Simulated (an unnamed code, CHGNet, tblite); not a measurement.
**2H MoSe2: properties by level of theory**

Reference values: lattice constant a 3.289 Å (measured, 300 K, no zero-point or thermal correction; as tabulated in arXiv:1605.07067); lattice parameter c 12.927 Å (measured, 300 K, no zero-point or thermal correction; as tabulated in arXiv:1605.07067).

```json
[
 {"level (code)": "GFN2-xTB (tblite)", "equilibrium lattice constant a (Å)": "3.336", "lattice parameter c (Å)": "12.878"},
 {"level (code)": "CHGNet 0.3.0 (CHGNet)", "equilibrium lattice constant a (Å)": "3.325", "lattice parameter c (Å)": "17.973"},
 {"level (code)": "LDA (unnamed code)", "equilibrium lattice constant a (Å)": "3.248", "lattice parameter c (Å)": "12.742"},
 {"level (code)": "PBE-D4 (unnamed code)", "equilibrium lattice constant a (Å)": "3.281", "lattice parameter c (Å)": "12.801"},
 {"level (code)": "rVV10 (unnamed code)", "equilibrium lattice constant a (Å)": "3.356", "lattice parameter c (Å)": "13.121"},
 {"level (code)": "PBE0 (unnamed code)", "equilibrium lattice constant a (Å)": "3.281", "lattice parameter c (Å)": "14.605"}
]
```

Differences from the reference values (errors of the level alone only where the reference is corrected to a static lattice):

| level | lattice constant a (%) | lattice parameter c (%) |
|---|---|---|
| GFN2-xTB | +1.43 | -0.38 |
| CHGNet 0.3.0 | +1.09 | +39 |
| LDA | -1.25 | -1.43 |
| PBE-D4 | -0.24 | -0.97 |
| rVV10 | +2.04 | +1.50 |
| PBE0 | -0.24 | +13.0 |

Nearest: lattice constant a, not ranked (reference at room or unstated temperature); lattice parameter c, not ranked (reference at room or unstated temperature).

Machine-learned potentials (CHGNet 0.3.0) are trained on DFT data, which may include these solids.

Caveats: the cell comes from a level without a dispersion term, which matters for the spacing of layers, chains or molecules (LDA, PBE0); the cell moved over 20 % in volume from its start (CHGNet 0.3.0); the method was fitted mainly to molecules (GFN2-xTB); the run uses a supercell at the zone centre in place of a k mesh (GFN2-xTB). The unnamed code's density-functional and Hartree–Fock values are scalar-relativistic unless marked +SOC, with PAW data made under PBE.

Differences are worked out from the printed values.

Static lattice: no zero-point or thermal effects.

The unnamed code is a first-principles code.
